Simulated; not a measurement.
## Cubic anti-perovskite Sr3SbN (structure not from a measured cell)

These are PBEsol+SOC (plane waves, PAW) values and carry that method's errors.

Settings: plane-wave cutoff 520 eV, 8×8×8 k mesh, Fermi–Dirac smearing 0.01 eV, PAW data made under PBE.

Cell: relaxed with PBEsol: a = 5.1316 Å, b = 5.1316 Å, c = 5.1316 Å, α = 90.00°, β = 90.00°, γ = 90.00°.

| Quantity | Result |
|---|---|
| band gap | 0.12 eV (direct) |

Measured, for comparison: band gap 1.15 eV (temperature not stated, the source names no phase, not corrected to a static lattice; as tabulated in Monga et al. (2024), arXiv:2404.16494). Computed (rounded) less measured: band gap -1.03 eV.

The computed numbers hold no vibrational or temperature effects.

The program is a quantum-chemistry and plane-wave code.
